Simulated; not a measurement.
# SiH3+ (singlet): inputs that go wrong at distance Si1–H3 = 1.321 Å

3 inputs are run for SiH3+ (singlet) as typed; the log has to tell whether the result can be used and what must change.

Method: the settings change from run to run; program: unnamed code, Gaussian basis.

26 further runs of the same task are left out: 6 for a known fault of the program, 1 for a mislabelled method, 15 that didn't finish, 4 set aside as unsound or not needed.

## 1. The geometry

The geometry derives from a PBE0/def2-TZVP stationary point (not a proven minimum). One bond is set to the value named and the two fragments are kept rigid.

4 atoms, charge 1, spin multiplicity 1.

Atoms are counted from 1 here; the program's logs count them from 0.

Bond lengths: Si1–H2 1.472 Å, Si1–H3 1.321 Å, Si1–H4 1.472 Å. Angles: H2–Si1–H3 120.0°, H2–Si1–H4 120.0°, H3–Si1–H4 120.0°.

## 2. Attempt 1

Input file in.yaml:

```yaml
crystal:
  periodic: [false, false, false]
  atoms:
    - {symbol: Si, position_ang: [-0.002487, 0.004213, -0.000010]}
    - {symbol: H, position_ang: [1.469456, 0.018438, -0.000106]}
    - {symbol: H, position_ang: [-0.674012, 1.141794, -0.002617]}
    - {symbol: H, position_ang: [-0.726139, -1.277636, 0.002991]}
basis:
  gaussian: {orbitals: cc-pVDZ}
total_charge: 1
correlation: {method: sc_nevpt2, electrons: outside_noble_gas, active_space: {window: {electrons: 3, orbitals: 2}}}
```

Command:

```sh
$ dft run in.yaml --threads 1 --pin off --events-out ev --progress --plain --max-ram 2393MiB
```

What it wrote:

```text
Functional definition: HF
  name "HF"
  cite "Fock, Z. Phys. 61, 126 (1930) doi:10.1007/BF01340294"
  parent pbe
  exchange = exact_x
  correlation = 0
311 factors; integrals over basis functions are off by at most 1.4e-3 eV
mean field evaluation 1: about -7900.1404 eV, gradient 8.0e0 eV
mean field evaluation 2: about -7900.1404 eV, gradient 8.0e0 eV
mean field evaluation 4: about -7900.4629 eV, gradient 1.8e-1 eV
mean field evaluation 8: about -7900.4631 eV, gradient 2.0e-5 eV
mean field -7900.46307798 eV, -290.3366629896 hartree, gradient 2.6e-6 eV, S^2 0.000000; 0 other end points of the search recorded, 0 dependent functions left out
reference -7900.46307798 eV, -290.3366629896 hartree; 8, 8 occupied and 25, 25 virtual orbitals, 311 factors
Error: 3 electrons in 2 orbitals form no window around the highest filled level of the reference
```

Wall time 0.18 s (1 thread of Intel Xeon Platinum 8259CL at 2.50GHz, shared host).

What is wrong: The run stopped with an error. The active window can't be built from these electrons and orbitals. Cure: choose counts that fit the spin, the electrons and the basis.

## 3. Attempt 2

Input file in.yaml:

```yaml
crystal:
  periodic: [false, false, false]
  atoms:
    - {symbol: Si, position_ang: [-0.002487, 0.004213, -0.000010]}
    - {symbol: H, position_ang: [1.469456, 0.018438, -0.000106]}
    - {symbol: H, position_ang: [-0.674012, 1.141794, -0.002617]}
    - {symbol: H, position_ang: [-0.726139, -1.277636, 0.002991]}
basis:
  gaussian: {orbitals: "6-31++G**"}
total_charge: 1
correlation: {active_space: {ras: {orbitals: [3, 0, 33], electrons: 7, max_holes: 2, max_particles: 2}, fixed_orbitals: true}}
scf: {lower_state_search: light}
output: {forces: true}
```

Same command.

What it wrote:

```text
Functional definition: HF
  name "HF"
  cite "Fock, Z. Phys. 61, 126 (1930) doi:10.1007/BF01340294"
  parent pbe
  exchange = exact_x
  correlation = 0
360 factors; integrals over basis functions are off by at most 1.5e-3 eV
mean field evaluation 1: about -7899.7994 eV, gradient 8.4e0 eV
mean field evaluation 2: about -7899.8054 eV, gradient 8.4e0 eV
mean field evaluation 4: about -7900.1529 eV, gradient 1.7e-1 eV
mean field evaluation 8: about -7900.1530 eV, gradient 8.0e-6 eV
mean field -7900.15301123 eV, -290.3252682468 hartree, gradient 8.0e-6 eV, S^2 0.000000; 0 other end points of the search recorded, 0 dependent functions left out
reference -7900.15301123 eV, -290.3252682468 hartree; 8, 8 occupied and 33, 33 virtual orbitals, 360 factors
Error: 7 electrons in 36 orbitals form no window around the highest filled level of the reference
```

It took 0.21 s on 1 thread of Intel Xeon Platinum 8259CL at 2.50GHz, shared host.

What is wrong: The run stopped with an error. The electron count of the restricted space is wrong. Cure: count the correlated electrons again.

## 4. Attempt 3

Input file in.yaml:

```yaml
crystal:
  periodic: [false, false, false]
  atoms:
    - {symbol: Si, position_ang: [-0.004700, 0.007961, -0.000019]}
    - {symbol: H, position_ang: [2.776831, 0.034842, -0.000200]}
    - {symbol: H, position_ang: [-1.273680, 2.157648, -0.004945]}
    - {symbol: H, position_ang: [-1.372185, -2.414349, 0.005652]}
basis:
  gaussian: {orbitals: 6-31G}
total_charge: 1
magnetization: {spin_polarized: true, initial_magnetization: 0}
hamiltonian: {xc: hf}
output: {forces: true, orbitals: {seedname: orbitals}}
```

Launched as before.

What it wrote:

```text
Functional definition: HF
  name "HF"
  cite "Fock, Z. Phys. 61, 126 (1930) doi:10.1007/BF01340294"
  parent pbe
  exchange = exact_x
  correlation = 0
236 factors; integrals over basis functions are off by at most 1.7e-4 eV
mean field evaluation 1: about -7888.2134 eV, gradient 2.9e0 eV
mean field evaluation 2: about -7888.2126 eV, gradient 2.9e0 eV
mean field evaluation 4: about -7888.4239 eV, gradient 4.6e-1 eV
mean field evaluation 8: about -7888.4314 eV, gradient 2.5e-5 eV
mean field evaluation 16: about -7890.9088 eV, gradient 4.0e0 eV
mean field evaluation 32: about -7892.7097 eV, gradient 5.6e-1 eV
mean field evaluation 64: about -7892.7148 eV, gradient 1.0e-6 eV
mean field evaluation 96: about -7892.4623 eV, gradient 1.4e0 eV
mean field evaluation 128: about -7892.4647 eV, gradient 7.4e-1 eV
mean field evaluation 160: about -7891.2891 eV, gradient 5.1e0 eV
mean field evaluation 192: about -7888.4314 eV, gradient 3.2e-3 eV
mean field -7892.77209020 eV, -290.0540244018 hartree, gradient 4.3e-6 eV, S^2 1.751248; 13 other end points of the search recorded, 0 dependent functions left out
the calculation of the forces begins
reference -7892.77209020 eV, -290.0540244018 hartree; 8, 8 occupied and 11, 11 virtual orbitals, 236 factors
WARN: the results are in doubt because the forces break the atoms' symmetry
Total energy: -7892.77209020 eV, -290.0540244018 hartree
Atom 0 at    -0.004700     0.007961    -0.000019 Å, force    -0.079854     0.343222    -0.000792 eV/Å
Atom 1 at     2.776831     0.034842    -0.000200 Å, force    -0.176102    -0.008968     0.000028 eV/Å
Atom 2 at    -1.273680     2.157648    -0.004945 Å, force     0.221702    -0.439145     0.001008 eV/Å
Atom 3 at    -1.372185    -2.414349     0.005652 Å, force     0.034253     0.104891    -0.000244 eV/Å
Dipole moment:    -0.026412    -0.007802     0.000019 e Å
In doubt: the forces break the atoms' symmetry
```

Wall time 0.72 s (1 thread of Intel Xeon Platinum 8259CL at 2.50GHz, shared host).

What is wrong: The run converged, which proves nothing about the input. The coordinates are scaled by the bohr-ångström factor. The shortest distance is 2.50 Å, against 1.32 Å in the geometry of step 1. Its energy belongs to another geometry. To mend it, restore the coordinates in ångström.

## 5. How the runs ended

| attempt | level | ended | cause | time |
| --- | --- | --- | --- | --- |
| 1 | NEVPT2(3,2)/cc-pVDZ | stopped by an error | the active window can't be built from these electrons and orbitals | 0.18 s |
| 2 | CISD/6-31++G** | stopped by an error | the electron count of the restricted space is wrong | 0.21 s |
| 3 | HF/6-31G | converged | the coordinates are scaled by the bohr-ångström factor | 0.72 s |

2 stopped by an error, 1 converged. The input that converges on a wrong geometry or spin is the dangerous one: no error points at it, so geometry and ⟨S²⟩ have to be checked.
